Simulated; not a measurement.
## Eu: computed property card

Eu:
```yaml
crystal:
  lattice:
    - [-2.11706, 2.11706, 2.11706]
    - [2.11706, -2.11706, 2.11706]
    - [2.11706, 2.11706, -2.11706]
  atoms:
    - { symbol: Eu, position: [0.00000, 0.00000, 0.00000], spin: 7.2 }
```

Space group Im-3m (No. 229), bcc (W type); conventional cell a = 4.2341 Å, b = 4.2341 Å, c = 4.2341 Å, α = 90.00°, β = 90.00°, γ = 90.00°.

Method: DFT-PBEsol with PAW potentials. Structure relaxed to zero pressure with the same functional. Other levels are named where they apply.

**Cell and energy**

```
Item                  Value
---------------  ----------
Volume per atom    37.95 Å³
Density          6.65 g/cm³
```

**Electronic structure**

```
Quantity                                                                   Result
------------------------------------  -------------------------------------------
Electronic character                                            metallic (no gap)
Density of states at the Fermi level  1.0 states/eV per atom (mean over ±0.08 eV)
```

**Magnetism**

```
Item                                                Result
----------------------------------------  ----------------
Magnetic order                               ferromagnetic
Net moment                                7.21 μB per atom
```

**Mechanics**

```
Quantity                                                               Result
-------------------------------------  --------------------------------------
Bulk modulus (Birch–Murnaghan fit)                                   16.0 GPa
Pressure derivative B′                                                    3.6
Elastic constants (relaxed ions, GPa)      C11 = 17.2, C12 = 15.3, C44 = 18.2
Mechanical stability                   stable (all eigenvalues of C positive)
```

Measured values beside these (the calculation is for a static lattice, so differences also hold thermal and zero-point effects unless the basis says static lattice):

```tsv
quantity	measured	PBEsol	basis and source
B₀ (GPa)	10.9	16.0	room temperature; as given in arXiv:1012.3782
```

The cell was relaxed with PBEsol under the symmetry of its start. Magnetic state: ferromagnetic, chosen from 3 collinear starts compared on coarse meshes (ties went to the first, and starts can fall back to one state), not a proven ground state. Textbook magnetic order: helical. The volume lies over 15 % below that of the usual cell of this phase: another minimum, or an error of the functional. Caveat: open 4f shells can settle in a state that is not the lowest. No Hubbard U is applied. As this level gives no gap, shear constants depend on the k-mesh and smearing (Fermi–Dirac, 0.1 eV here). Spin–orbit coupling is left out wherever it is not named.

Potentials: the later of the program's two PAW sets.
